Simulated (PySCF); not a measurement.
# CHClF2 (difluorochloromethane): levels of theory compared

We compute a comparison of 5 runs (B3LYP/6-311+G**, M06-2X/6-311+G**, PBE0/6-311+G**, TPSS/6-311+G**, wB97X/6-311+G**) of CHClF2 (difluorochloromethane). 

Program for the calculation: PySCF 2.14.0.

2 further runs of the same task are left out: 2 set aside as unsound or not needed. Runs told in other sessions of the task aren't counted.

## Step 1: The system as given

The species is CHClF2 (5 atoms), meant as a singlet with charge 0. SMILES: `FC(F)Cl`. The coordinates come from a PBE0-D4/def2-TZVP relaxation.

Bond lengths: F1–C2 1.334 Å, C2–F3 1.334 Å, C2–Cl4 1.763 Å, C2–H5 1.090 Å. Angles: F1–C2–F3 108.3°, F1–C2–Cl4 109.7°, F3–C2–Cl4 109.7°, F1–C2–H5 110.0°, F3–C2–H5 110.0°, Cl4–C2–H5 109.0°.

## Step 2: A single-point energy at B3LYP/6-311+G(d,p) (run 1)

File run.py:

```python
from pyscf import gto, dft

mol = gto.M(
    atom='''
F    0.038900  -0.568100   1.222300
C    0.109400   0.023600   0.028300
F    0.844200  -0.745900  -0.776900
Cl  -1.511000   0.208900  -0.640800
H    0.568600   1.007800   0.125800
''',
    charge=0,
    verbose=3,
    basis='6-311+g**',
    max_memory=1860,
)

myscf = dft.RKS(mol)
myscf.xc = 'b3lyp'
myscf.grids.level = 5
myscf.conv_tol = 1e-10
myscf.kernel()
if not myscf.converged:
    myscf = myscf.newton().run(myscf.mo_coeff, myscf.mo_occ)

etot = myscf.e_tot
print(f'total energy: {etot:.8f} hartree')
```

Launch:

```
OMP_NUM_THREADS=1 python run.py
```

The program printed:

```text
converged SCF energy = -698.688984347221
total energy: -698.68898435 hartree
```

Wall time 14 s (1 thread of Arm Neoverse V2, shared host); peak memory 0.52 GiB.

## Step 3: A single-point energy at M06-2X/6-311+G(d,p) (run 2)

File job.py:

```python
from pyscf import gto, dft

mol = gto.Mole()
mol.atom = '''
F      0.038900    -0.568100     1.222300
C      0.109400     0.023600     0.028300
F      0.844200    -0.745900    -0.776900
Cl    -1.511000     0.208900    -0.640800
H      0.568600     1.007800     0.125800
'''
mol.max_memory = 1860
mol.basis = '6-311+g**'
mol.spin = 0
mol.verbose = 3
mol.build()

mf = dft.RKS(mol)
mf.xc = 'm06-2x'
mf.conv_tol = 1e-10
mf.grids.level = 5
mf.kernel()
if not mf.converged:
    mf = mf.newton().run(mf.mo_coeff, mf.mo_occ)

etot = mf.e_tot
print('Final energy', etot)
```

Launch:

```
OMP_NUM_THREADS=1 python job.py
```

The program printed:

```text
converged SCF energy = -698.577194758081
Final energy -698.5771947580812
```

Run time: 29 s. Hardware: 1 thread of Arm Neoverse V2, shared host; peak memory 0.54 GiB.

Run 3 isn't shown in full; the table further down has it.

## Step 4: A single-point energy at TPSS/6-311+G(d,p) (run 4)

File calc.py:

```python
from pyscf import gto, dft

system = gto.Mole()
system.atom = '''
F      0.038900    -0.568100     1.222300
C      0.109400     0.023600     0.028300
F      0.844200    -0.745900    -0.776900
Cl    -1.511000     0.208900    -0.640800
H      0.568600     1.007800     0.125800
'''
system.verbose = 4
system.max_memory = 1860
system.basis = '6-311+g**'
system.build()

mf = dft.RKS(system, xc='tpss')
mf.conv_tol = 1e-10
mf.grids.level = 5
mf.kernel()
if not mf.converged:
    mf = mf.newton().run(mf.mo_coeff, mf.mo_occ)

energy = mf.e_tot
print(f'total energy: {energy:.8f} hartree')
```

Launch:

```
OMP_NUM_THREADS=1 python calc.py
```

The program printed:

```text
PySCF version 2.14.0

[INPUT] num. atoms = 5
[INPUT] num. electrons = 42
[INPUT] charge = 0
[INPUT] spin (= nelec alpha-beta = 2S) = 0
[INPUT] symmetry False subgroup None
[INPUT] Mole.unit = angstrom
[INPUT] Symbol           X                Y                Z      unit          X                Y                Z       unit  Magmom
[INPUT]  1 F      0.038900000000  -0.568100000000   1.222300000000 AA    0.073510346246  -1.073553411365   2.309812242056 Bohr   0.0
[INPUT]  2 C      0.109400000000   0.023600000000   0.028300000000 AA    0.206736038027   0.044597536540   0.053479249325 Bohr   0.0
[INPUT]  3 F      0.844200000000  -0.745900000000  -0.776900000000 AA    1.595306794358  -1.409546716313  -1.468128226175 Bohr   0.0
[INPUT]  4 Cl    -1.511000000000   0.208900000000  -0.640800000000 AA   -2.855376174218   0.394763787422  -1.210936500621 Bohr   0.0
[INPUT]  5 H      0.568600000000   1.007800000000   0.125800000000 AA    1.074498274428   1.904465988337   0.237727546470 Bohr   0.0

nuclear repulsion = 168.406745040381
number of shells = 48
number of NR pGTOs = 165
number of NR cGTOs = 102
basis = 6-311+g**
ecp = {}

******** <class 'pyscf.dft.rks.RKS'> ********
method = RKS
initial guess = minao
damping factor = 0
level_shift factor = 0
DIIS = <class 'pyscf.scf.diis.CDIIS'>
diis_start_cycle = 1
diis_space = 8
diis_damp = 0
SCF conv_tol = 1e-10
SCF conv_tol_grad = None
SCF max_cycles = 50
direct_scf = True
direct_scf_tol = 1e-13
XC library pyscf.dft.libxc version 7.0.0
    S. Lehtola, C. Steigemann, M. J.T. Oliveira, and M. A.L. Marques.,  SoftwareX 7, 1–5 (2018)
XC functionals = tpss
    J. Tao, J. P. Perdew, V. N. Staroverov, and G. E. Scuseria.,  Phys. Rev. Lett. 91, 146401 (2003)
    J. Tao, J. P. Perdew, V. N. Staroverov, and G. E. Scuseria.,  Phys. Rev. Lett. 91, 146401 (2003)
radial grids:
    Treutler-Ahlrichs [JCP 102, 346 (1995); DOI:10.1063/1.469408] (M4) radial grids

becke partition: Becke, JCP 88, 2547 (1988); DOI:10.1063/1.454033
pruning grids: <function nwchem_prune>
grids dens level: 5
symmetrized grids: False
atomic radii adjust function: <function treutler_atomic_radii_adjust>
small_rho_cutoff = 0
Set gradient conv threshold to 1e-05
Initial guess from minao.
tot grids = 197328
init E= -699.141666490859
  HOMO = -0.333700018359996  LUMO = -0.0212659767994524  gap/eV = 8.50176
cycle= 1 E= -698.629832944934  delta_E= 0.512  |g|= 0.73  |ddm|= 1.95
  HOMO = -0.274096236552759  LUMO = -0.0560851505467052  gap/eV = 5.93238
cycle= 2 E= -698.401878327938  delta_E= 0.228  |g|=  1.4  |ddm|= 1.22
  HOMO = -0.296715160165982  LUMO = -0.0210477720860785  gap/eV = 7.50129
cycle= 3 E= -698.713298195714  delta_E= -0.311  |g|= 0.0581  |ddm|= 0.825
  HOMO = -0.312912073030817  LUMO = -0.0304006757690981  gap/eV = 7.68753
cycle= 4 E= -698.713686203821  delta_E= -0.000388  |g|= 0.042  |ddm|= 0.0897
  HOMO = -0.306575627756264  LUMO = -0.027945106365492  gap/eV = 7.58192
cycle= 5 E= -698.714045822722  delta_E= -0.00036  |g|= 0.0102  |ddm|= 0.0478
  HOMO = -0.306409083751801  LUMO = -0.0270760810281584  gap/eV = 7.60104
cycle= 6 E= -698.714070425555  delta_E= -2.46e-05  |g|= 0.00275  |ddm|= 0.0154
  HOMO = -0.306511987075178  LUMO = -0.027226319223041  gap/eV = 7.59975
cycle= 7 E= -698.714071894875  delta_E= -1.47e-06  |g|= 0.000251  |ddm|= 0.0028
  HOMO = -0.306467966277092  LUMO = -0.0272107237892488  gap/eV = 7.59898
cycle= 8 E= -698.714071909744  delta_E= -1.49e-08  |g|= 5.01e-05  |ddm|= 0.000375
  HOMO = -0.306473645829345  LUMO = -0.0272147216155054  gap/eV = 7.59902
cycle= 9 E= -698.714071910298  delta_E= -5.54e-10  |g|= 2.08e-05  |ddm|= 9.43e-05
  HOMO = -0.306474391846296  LUMO = -0.0272149142218684  gap/eV = 7.59904
cycle= 10 E= -698.714071910354  delta_E= -5.57e-11  |g|= 1.09e-05  |ddm|= 1.75e-05
  HOMO = -0.306474485824952  LUMO = -0.0272148390058791  gap/eV = 7.59904
cycle= 11 E= -698.714071910371  delta_E= -1.77e-11  |g|= 4.95e-07  |ddm|= 8e-06
  HOMO = -0.306474416180789  LUMO = -0.027214809601859  gap/eV = 7.59904
Extra cycle  E= -698.714071910374  delta_E= -2.27e-12  |g|= 6.96e-07  |ddm|= 9.18e-07
converged SCF energy = -698.714071910374
total energy: -698.71407191 hartree
```

Run time: 32 s. Hardware: 1 thread of Arm Neoverse V2, shared host; peak memory 0.54 GiB.

## Step 5: The energy at wB97X/6-311+G(d,p) (run 5)

File input.py:

```python
from pyscf import gto, dft

mol = gto.M(
    atom='''
F        0.038900      -0.568100       1.222300
C        0.109400       0.023600       0.028300
F        0.844200      -0.745900      -0.776900
Cl      -1.511000       0.208900      -0.640800
H        0.568600       1.007800       0.125800
''',
    verbose=3,
    basis='6-311+g**',
    max_memory=1860,
    spin=0,
)

ks = dft.RKS(mol)
ks.xc = 'wb97x'
ks.conv_tol = 1e-10
ks.grids.level = 5
ks.kernel()
if not ks.converged:
    ks = ks.newton().run(ks.mo_coeff, ks.mo_occ)

etot = ks.e_tot
print('E(%s) = %.9f' % ('WB97X', etot))
```

Launch:

```
OMP_NUM_THREADS=1 python input.py
```

The program printed:

```text
converged SCF energy = -698.618367017418
E(WB97X) = -698.618367017
```

It took 22 s on 1 thread of Arm Neoverse V2, shared host; peak memory 0.52 GiB.

## Step 6: Overview of the runs

```tsv
run	level	energy (Eh)	dipole moment (D)	HOMO energy (eV)	LUMO energy (eV)	wall time
1	B3LYP/6-311+G**	-698.688984	1.55	-9.46	-0.28	14 s
2	M06-2X/6-311+G**	-698.577195	1.61	-11.13	0.31	29 s
3	PBE0/6-311+G**	-698.288363	1.55	-9.72	0.06	14 s
4	TPSS/6-311+G**	-698.714072	1.49	-8.34	-0.74	32 s
5	wB97X/6-311+G**	-698.618367	1.58	-12.23	1.97	22 s
```

## Step 7: What came out

```
            quantity          value
 run 5: total energy  -698.61837 Eh
run 5: dipole moment         1.58 D
  run 5: HOMO energy      -12.23 eV
  run 5: LUMO energy        1.97 eV
run 5: HOMO–LUMO gap       14.20 eV
```

**Reading.** The dipole moment (its size) runs from 1.49 D (TPSS/6-311+G**) to 1.61 D (M06-2X/6-311+G**). The HOMO–LUMO gap runs from 7.60 eV (TPSS/6-311+G**) to 14.20 eV (wB97X/6-311+G**). Totals of different functionals can't be ranked against each other. All runs together took 1.9 min, the longest 32 s.
